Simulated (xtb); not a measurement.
xtb input (GFN1-xTB):

```bash
xtb mol.xyz --gfn 1 --opt tight --chrg 0 --uhf 1
```
mol.xyz:
```
2

N     -0.00000000    -0.00000000    -0.61062678
O      0.00000000     0.00000000     0.53429844
```

Output:

```
-----------------------------------------------------------
     |                   =====================                   |
     |                           x T B                           |
     |                   =====================                   |
     |                         S. Grimme                         |
     |          Mulliken Center for Theoretical Chemistry        |
     |                    University of Bonn                     |
      -----------------------------------------------------------

   xtb is free software: you can redistribute it and/or modify it under
   the terms of the GNU Lesser General Public License as published by
   the Free Software Foundation, either version 3 of the License, or
   (at your option) any later version.

   xtb is distributed in the hope that it will be useful,
   but WITHOUT ANY WARRANTY; without even the implied warranty of
   MERCHANTABILITY or FITNESS FOR A PARTICULAR PURPOSE.  See the
   GNU Lesser General Public License for more details.

   Cite this work as:
   * C. Bannwarth, E. Caldeweyher, S. Ehlert, A. Hansen, P. Pracht,
     J. Seibert, S. Spicher, S. Grimme, WIREs Comput. Mol. Sci., 2020, 11,
     e01493. DOI: 10.1002/wcms.1493

   for GFN2-xTB:
   * C. Bannwarth, S. Ehlert and S. Grimme., J. Chem. Theory Comput., 2019,
     15, 1652-1671. DOI: 10.1021/acs.jctc.8b01176
   for GFN1-xTB:
   * S. Grimme, C. Bannwarth, P. Shushkov, J. Chem. Theory Comput., 2017,
     13, 1989-2009. DOI: 10.1021/acs.jctc.7b00118
   for GFN0-xTB:
   * P. Pracht, E. Caldeweyher, S. Ehlert, S. Grimme, ChemRxiv, 2019, preprint.
     DOI: 10.26434/chemrxiv.8326202.v1
   for GFN-FF:
   * S. Spicher and S. Grimme, Angew. Chem. Int. Ed., 2020, 59, 15665-15673.
     DOI: 10.1002/anie.202004239

   for ALPB and GBSA implicit solvation:
   * S. Ehlert, M. Stahn, S. Spicher, S. Grimme, J. Chem. Theory Comput.,
     2021, 17, 4250-4261. DOI: 10.1021/acs.jctc.1c00471

   for ddCOSMO and CPCM-X implicit solvation:
   * M. Stahn, S. Ehlert, S. Grimme, J. Phys. Chem. A,
     2023, XX, XXXX-XXXX. DOI: 10.1021/acs.jpca.3c04382

   for DFT-D4:
   * E. Caldeweyher, C. Bannwarth and S. Grimme, J. Chem. Phys., 2017,
     147, 034112. DOI: 10.1063/1.4993215
   * E. Caldeweyher, S. Ehlert, A. Hansen, H. Neugebauer, S. Spicher,
     C. Bannwarth and S. Grimme, J. Chem. Phys., 2019, 150, 154122.
     DOI: 10.1063/1.5090222
   * E. Caldeweyher, J.-M. Mewes, S. Ehlert and S. Grimme, Phys. Chem. Chem. Phys.
     2020, 22, 8499-8512. DOI: 10.1039/D0CP00502A

   for sTDA-xTB:
   * S. Grimme and C. Bannwarth, J. Chem. Phys., 2016, 145, 054103.
     DOI: 10.1063/1.4959605

   in the mass-spec context:
   * V. Asgeirsson, C. Bauer and S. Grimme, Chem. Sci., 2017, 8, 4879.
[...]
         #    Occupation            Energy/Eh            Energy/eV
      -------------------------------------------------------------
         1        2.0000           -0.9091927             -24.7404
         2        2.0000           -0.7528325             -20.4856
         3        2.0000           -0.6668426             -18.1457
         4        2.0000           -0.6668426             -18.1457
         5        2.0000           -0.5983845             -16.2829
         6        0.5000           -0.3780493             -10.2872 (HOMO)
         7        0.5000           -0.3780493             -10.2872 (LUMO)
         8                          0.5861373              15.9496
      -------------------------------------------------------------
                  HL-Gap            0.0000000 Eh            0.0000 eV
             Fermi-level           -0.4331331 Eh          -11.7862 eV

 SCC (total)                   0 d,  0 h,  0 min,  0.001 sec
 SCC setup                      ...        0 min,  0.000 sec (  6.793%)
 Dispersion                     ...        0 min,  0.000 sec (  1.535%)
 classical contributions        ...        0 min,  0.000 sec (  0.443%)
 integral evaluation            ...        0 min,  0.000 sec ( 34.250%)
 iterations                     ...        0 min,  0.000 sec ( 16.778%)
 molecular gradient             ...        0 min,  0.000 sec ( 32.553%)
 printout                       ...        0 min,  0.000 sec (  6.782%)

         :::::::::::::::::::::::::::::::::::::::::::::::::::::
         ::                     SUMMARY                     ::
         :::::::::::::::::::::::::::::::::::::::::::::::::::::
         :: total energy              -7.735747821496 Eh    ::
         :: gradient norm              0.000314967895 Eh/a0 ::
         :: HOMO-LUMO gap              0.000000000000 eV    ::
         ::.................................................::
         :: SCC energy                -7.769143796329 Eh    ::
         :: -> electrostatic           0.007492854790 Eh    ::
         :: repulsion energy           0.033520888845 Eh    ::
         :: dispersion energy         -0.000124914012 Eh    ::
         :: halogen bond corr.         0.000000000000 Eh    ::
         :: add. restraining           0.000000000000 Eh    ::
         :: total charge              -0.000000000000 e     ::
         :::::::::::::::::::::::::::::::::::::::::::::::::::::

           -------------------------------------------------
          |                Property Printout                |
           -------------------------------------------------

    * Orbital Energies and Occupations

         #    Occupation            Energy/Eh            Energy/eV
      -------------------------------------------------------------
         1        2.0000           -0.9091927             -24.7404
         2        2.0000           -0.7528325             -20.4856
         3        2.0000           -0.6668426             -18.1457
         4        2.0000           -0.6668426             -18.1457
         5        2.0000           -0.5983845             -16.2829
         6        0.5000           -0.3780493             -10.2872 (HOMO)
         7        0.5000           -0.3780493             -10.2872 (LUMO)
         8                          0.5861373              15.9496
      -------------------------------------------------------------
                  HL-Gap            0.0000000 Eh            0.0000 eV
             Fermi-level           -0.4331331 Eh          -11.7862 eV

  Mulliken/CM5 charges         n(s)   n(p)   n(d)
     1N     0.19262  0.13596   1.684  3.123  0.000
     2O    -0.19262 -0.13596   1.737  4.455  0.000

Wiberg/Mayer (AO) data.
largest (>0.10) Wiberg bond orders for each atom

 ---------------------------------------------------------------------------
     #   Z sym  total        # sym  WBO       # sym  WBO       # sym  WBO
 ---------------------------------------------------------------------------
     1   7 N    2.052 --     2 O    2.052
     2   8 O    2.052 --     1 N    2.052
 ---------------------------------------------------------------------------

Topologies differ in total number of bonds
Writing topology from bond orders to xtbtopo.mol

 dipole moment from electron density (au)
     X       Y       Z
   0.0000  -0.0000  -0.2382  total (Debye):    0.605

           -------------------------------------------------
          |                Geometry Summary                 |
           -------------------------------------------------

      molecular mass/u    :       30.0061081
   center of mass at/Å    :        0.0000000      -0.0000000       0.0000427
  moments of inertia/u·Å² :       -0.4779837E-64   0.9887981E+01   0.9887981E+01
rotational constants/cm⁻¹ :       -0.3526821E+66   0.1704861E+01   0.1704861E+01

 * 1 selected distances

     #   Z          #   Z                                           value/Å
     0   0          0   0                                         0.0000000 (max)

 * 0 distinct bonds (by element types)

   Z      Z             #   av. dist./Å        max./Å        min./Å

optimized geometry written to: xtbopt.xyz

           -------------------------------------------------
          | TOTAL ENERGY               -7.735747821496 Eh   |
          | GRADIENT NORM               0.000314967895 Eh/α |
          | HOMO-LUMO GAP               0.000000000000 eV   |
           -------------------------------------------------

------------------------------------------------------------------------
------------------------------------------------------------------------
 total:
 SCF:
 ANC optimizer:
Note: The following floating-point exceptions are signalling: IEEE_DENORMAL
normal termination of xtb
```
